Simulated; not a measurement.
# CH₄Si (singlet): correlated methods under varied settings at scale of all distances = 1.122, part 2 of 2

Gaussian basis; the settings change from run to run.

## 7. CASCI(8,6)/STO-3G

in.yaml reads:

```yaml
crystal:
  periodic: [false, false, false]
  atoms:
    - {symbol: Si, position_ang: [0.000000, 0.000000, 0.594536]}
    - {symbol: C, position_ang: [0.000000, 0.000000, -1.311496]}
    - {symbol: H, position_ang: [0.000000, 1.396280, 1.489599]}
    - {symbol: H, position_ang: [0.000000, -1.396280, 1.489599]}
    - {symbol: H, position_ang: [0.000000, 1.029401, -1.958798]}
    - {symbol: H, position_ang: [0.000000, -1.029401, -1.958798]}
basis:
  gaussian: {orbitals: STO-3G}
correlation: {active_space: {window: {electrons: 8, orbitals: 6}, fixed_orbitals: true}}
output: {forces: true}
```

The run is started by

```bash
$ dft run in.yaml --threads 1 --pin off --events-out ev --progress --plain --max-ram 2393MiB
```

The program printed:

```text
Functional definition: HF
  name "HF"
  cite "Fock, Z. Phys. 61, 126 (1930) doi:10.1007/BF01340294"
  parent pbe
  exchange = exact_x
  correlation = 0
210 factors; integrals over basis functions are off by at most 4.3e-5 eV
mean field evaluation 1: about -8845.2311 eV, gradient 1.7e1 eV
mean field evaluation 2: about -8845.2468 eV, gradient 1.7e1 eV
mean field evaluation 4: about -8846.4402 eV, gradient 1.6e0 eV
mean field evaluation 8: about -8846.4582 eV, gradient 5.9e-2 eV
mean field -8846.45817751 eV, -325.1013416787 hartree, gradient 3.4e-7 eV, S^2 0.000000; 0 other end points of the search recorded, 0 dependent functions left out
reference -8846.45817751 eV, -325.1013416787 hartree; 12, 12 occupied and 6, 6 virtual orbitals, 210 factors
state -8848.57808346 eV, -325.1792467857 hartree
the calculation of the forces begins
Total energy: -8848.57808346 eV, -325.1792467857 hartree
Atom 0 at     0.000000     0.000000     0.594536 Å, force    -0.000000    -0.000000    -0.494669 eV/Å
Atom 1 at     0.000000     0.000000    -1.311496 Å, force     0.000000    -0.000000     0.671362 eV/Å
Atom 2 at     0.000000     1.396280     1.489599 Å, force     0.000000    -3.660394    -2.539950 eV/Å
Atom 3 at     0.000000    -1.396280     1.489599 Å, force     0.000000     3.660394    -2.539950 eV/Å
Atom 4 at     0.000000     1.029401    -1.958798 Å, force    -0.000000    -4.002261     2.451604 eV/Å
Atom 5 at     0.000000    -1.029401    -1.958798 Å, force    -0.000000     4.002261     2.451604 eV/Å
Dipole moment:     0.000000     0.000000    -0.018480 e Å
```

Run time: 0.15 s. Hardware: 1 thread of Arm Neoverse V1, shared host.

From the report: 57 determinants; active occupations 2.00, 1.99, 1.98, 1.73, 0.27, 0.03.

## 8. CISD/cc-pVDZ

Changes to in.yaml since step 7:

```diff
@@ -10,4 +10,3 @@
 basis:
-  gaussian: {orbitals: STO-3G}
-correlation: {active_space: {window: {electrons: 8, orbitals: 6}, fixed_orbitals: true}}
-output: {forces: true}
+  gaussian: {orbitals: cc-pVDZ, fitting: {mean_field: def2-universal-jkfit}}
+correlation: {active_space: {ras: {orbitals: [6, 0, 40], electrons: 12, max_holes: 2, max_particles: 2}, fixed_orbitals: true}}
```

Same command.

The program printed:

```text
Functional definition: HF
  name "HF"
  cite "Fock, Z. Phys. 61, 126 (1930) doi:10.1007/BF01340294"
  parent pbe
  exchange = exact_x
  correlation = 0
275 factors; integrals over basis functions are off by at most 4.4e-1 eV
mean field evaluation 1: about -8950.4909 eV, gradient 2.3e1 eV
mean field evaluation 2: about -8951.5176 eV, gradient 1.7e1 eV
mean field evaluation 4: about -8952.4128 eV, gradient 5.8e-1 eV
mean field evaluation 8: about -8952.4177 eV, gradient 1.6e-6 eV
mean field -8952.41772383 eV, -328.9952831842 hartree, gradient 1.6e-6 eV, S^2 0.000000; 0 other end points of the search recorded, 0 dependent functions left out
reference -8952.41772383 eV, -328.9952831842 hartree; 12, 12 occupied and 40, 40 virtual orbitals, 275 factors
state -8959.56271198 eV, -329.2578566555 hartree
Total energy: -8959.56271198 eV, -329.2578566555 hartree
```

Wall time 1.1 s (1 thread of Arm Neoverse V1, shared host).

From the report: 22,151 determinants.

## 9. CCSD(T) on RHF/cc-pVDZ

Changes to in.yaml since step 8:

```diff
@@ -10,3 +10,5 @@
 basis:
-  gaussian: {orbitals: cc-pVDZ, fitting: {mean_field: def2-universal-jkfit}}
-correlation: {active_space: {ras: {orbitals: [6, 0, 40], electrons: 12, max_holes: 2, max_particles: 2}, fixed_orbitals: true}}
+  gaussian: {orbitals: cc-pVDZ}
+magnetization: {spin_polarized: false}
+correlation: {method: ccsd_t, electrons: outside_noble_gas}
+accuracy: high
```

Same command.

The program printed:

```text
Functional definition: HF
  name "HF"
  cite "Fock, Z. Phys. 61, 126 (1930) doi:10.1007/BF01340294"
  parent pbe
  exchange = exact_x
  correlation = 0
1164 factors; integrals over basis functions are off by at most 3.9e-9 eV
mean field evaluation 1: about -8950.4836 eV, gradient 2.3e1 eV
mean field evaluation 2: about -8950.4867 eV, gradient 2.3e1 eV
mean field evaluation 4: about -8952.3675 eV, gradient 2.5e0 eV
mean field evaluation 8: about -8952.4161 eV, gradient 2.1e-3 eV
mean field evaluation 16: about -8950.4836 eV, gradient 2.3e1 eV
mean field -8952.41606421 eV, -328.9952221943 hartree, gradient 2.8e-8 eV, S^2 0.000000; 0 other end points of the search recorded, 0 dependent functions left out; unrestricted orbitals would lower it
mean field evaluation 32: about -8952.8639 eV, gradient 1.5e-1 eV
6 core orbitals not correlated: weight in the atoms' cores, before any rotation towards them, 1.000 or more for the frozen orbitals, at most 0.000 for the correlated occupied ones
reference -8952.41606421 eV, -328.9952221943 hartree; 6, 6 occupied and 40, 40 virtual orbitals, 1164 factors
second order -7.02820085 eV of doubles, -0.00000000 eV of singles
cycle   1  -7.54235962 eV  change   -5.1e-1 eV  update   9.2e-2
cycle   2  -7.90338903 eV  change   -3.6e-1 eV  update   3.7e-2
cycle   3  -7.99855253 eV  change   -9.5e-2 eV  update   1.7e-2
cycle   4  -8.00499083 eV  change   -6.4e-3 eV  update   5.7e-3
cycle   5  -8.00607540 eV  change   -1.1e-3 eV  update   1.8e-3
cycle   6  -8.00571305 eV  change    3.6e-4 eV  update   6.0e-4
cycle   7  -8.00598595 eV  change   -2.7e-4 eV  update   1.9e-4
cycle   8  -8.00595335 eV  change    3.3e-5 eV  update   6.9e-5
cycle   9  -8.00590896 eV  change    4.4e-5 eV  update   2.5e-5
cycle  10  -8.00591605 eV  change   -7.1e-6 eV  update   6.4e-6
cycle  11  -8.00591605 eV  change    6.4e-9 eV  update   2.1e-6
cycle  12  -8.00591528 eV  change    7.7e-7 eV  update   6.4e-7
cycle  13  -8.00591536 eV  change   -8.4e-8 eV  update   1.9e-7
cycle  14  -8.00591509 eV  change    2.8e-7 eV  update   8.5e-8
cycle  15  -8.00591507 eV  change    1.8e-8 eV  update   4.7e-8
cycle  16  -8.00591509 eV  change   -2.0e-8 eV  update   2.8e-8
cycle  17  -8.00591430 eV  change    7.9e-7 eV  update   2.0e-7
cycle  18  -8.00591423 eV  change    7.5e-8 eV  update   8.7e-8
cycle  19  -8.00591413 eV  change    9.9e-8 eV  update   4.3e-8
cycle  20  -8.00591408 eV  change    4.7e-8 eV  update   1.9e-8
cycle  21  -8.00591406 eV  change    2.2e-8 eV  update   5.6e-9
cycle  22  -8.00591406 eV  change    2.4e-9 eV  update   2.0e-9
cycle  23  -8.00591406 eV  change   -1.2e-9 eV  update  7.8e-10
perturbative correction -0.36159971 eV, -0.0132885442 hartree
Total energy: -8960.78357798 eV, -329.3027226535 hartree
```

Wall time 1.6 s (1 thread of Arm Neoverse V1, shared host).

From the report: correlation -8.3675 eV; T1 0.017; largest double amplitude 0.19.

## 10. CCSD(T)/6-31++G**

Changes to in.yaml since step 9:

```diff
@@ -10,5 +10,5 @@
 basis:
-  gaussian: {orbitals: cc-pVDZ}
+  gaussian: {orbitals: "6-31++G**"}
 magnetization: {spin_polarized: false}
-correlation: {method: ccsd_t, electrons: outside_noble_gas}
-accuracy: high
+hamiltonian: {xc: {name: PBE}}
+correlation: {method: ccsd_t, electrons: valence}
```

The command is unchanged.

The program printed:

```text
Functional definition: PBE
  name "PBE"
  cite "Perdew, Burke & Ernzerhof, Phys. Rev. Lett. 77, 3865 (1996) doi:10.1103/PhysRevLett.77.3865"
  parent pbe
  parameter kappa = 0.804
  parameter beta = 0.06672455060314922
  exchange = pbe_x(kappa = kappa, mu = beta*pi^2/3)
  correlation = pbe_c(beta = beta)
590 factors; integrals over basis functions are off by at most 1.3e-3 eV
mean field evaluation 1: about -8957.2948 eV, gradient 6.8e1 eV
mean field evaluation 2: about -8957.2915 eV, gradient 6.8e1 eV
mean field evaluation 4: about -8968.7438 eV, gradient 1.9e1 eV
mean field evaluation 8: about -8970.7930 eV, gradient 3.6e-1 eV
mean field evaluation 16: about -8970.7935 eV, gradient 1.5e-5 eV
mean field evaluation 32: about -8924.5351 eV, gradient 4.7e1 eV
mean field -8970.79345966 eV, -329.6705790203 hartree, gradient 1.4e-6 eV, S^2 0.000000; 0 other end points of the search recorded, 0 dependent functions left out
6 core orbitals not correlated: weight in the atoms' cores, before any rotation towards them, 1.000 or more for the frozen orbitals, at most 0.000 for the correlated occupied ones
reference -8951.38211151 eV, -328.9572251331 hartree; 6, 6 occupied and 54, 54 virtual orbitals, 590 factors
second order -7.33632836 eV of doubles, -0.39037640 eV of singles
cycle   1  -7.70250809 eV  change    8.4e-3 eV  update   9.7e-2
cycle   2  -8.02986351 eV  change   -3.3e-1 eV  update   3.8e-2
cycle   3  -8.15558180 eV  change   -1.3e-1 eV  update   1.9e-2
cycle   4  -8.16521446 eV  change   -9.6e-3 eV  update   6.0e-3
cycle   5  -8.16623256 eV  change   -1.0e-3 eV  update   1.9e-3
cycle   6  -8.16575118 eV  change    4.8e-4 eV  update   6.6e-4
cycle   7  -8.16584010 eV  change   -8.9e-5 eV  update   1.8e-4
cycle   8  -8.16589488 eV  change   -5.5e-5 eV  update   7.9e-5
cycle   9  -8.16585437 eV  change    4.1e-5 eV  update   2.4e-5
cycle  10  -8.16585015 eV  change    4.2e-6 eV  update   7.7e-6
perturbative correction -0.40231331 eV, -0.0147847414 hartree
Total energy: -8959.95027496 eV, -329.2720993324 hartree
```

Wall time 2.4 s (1 thread of Arm Neoverse V1, shared host).

From the report: correlation -8.5682 eV; T1 0.016; largest double amplitude 0.14. The orbitals are Kohn-Sham ones, so correlation energy and T1 don't compare with those on Hartree-Fock orbitals.

## 11. All runs side by side

Where basis and cores are those of an earlier RCCSDT(Q)/cc-pVDZ run (-8960.8467 eV), and the state is the same kind, the miss against it is given.

```
                              level         correlated  functions  energy (eV)  from RCCSDT(Q) (meV)    time
                 MP2 on UHF/cc-pVDZ                all         52   -8959.1239                           1 s
                CCSD on UHF/cc-pVDZ  outside noble gas         52   -8960.3745                 472.3   3.3 s
                       CISD/cc-pVDZ                all         52   -8959.7584                         7.5 s
                       CISD/cc-pVDZ  outside noble gas         52   -8959.5639                1282.9   2.4 s
                 CCSDT on RHF/6-31G  outside noble gas         30   -8956.3878                           7 s
                  CASCI(8,6)/STO-3G                            18   -8848.5781                        0.15 s
                       CISD/cc-pVDZ  outside noble gas         52   -8959.5627                1284.0   1.1 s
             CCSD(T) on RHF/cc-pVDZ  outside noble gas         52   -8960.7836                  63.2   1.6 s
CCSD(T)/6-31++G** (on PBE orbitals)            valence         66   -8959.9503                         2.4 s
```

## 12. Outcome

What follows sums up all 2 parts.

| quantity | value |
| --- | --- |
| runs | 9 |
| quickest | CASCI(8,6)/STO-3G, 0.15 s |
| slowest | CISD/cc-pVDZ, 7.5 s |

**Reading.** Total energies in different bases, with other cores or another treatment of relativity can't be set against each other. CISD/cc-pVDZ took 50 times as long as CASCI(8,6)/STO-3G; the jobs differ in more than the method. Among the correlated runs with a miss given, it spans +63 to +1284 meV.
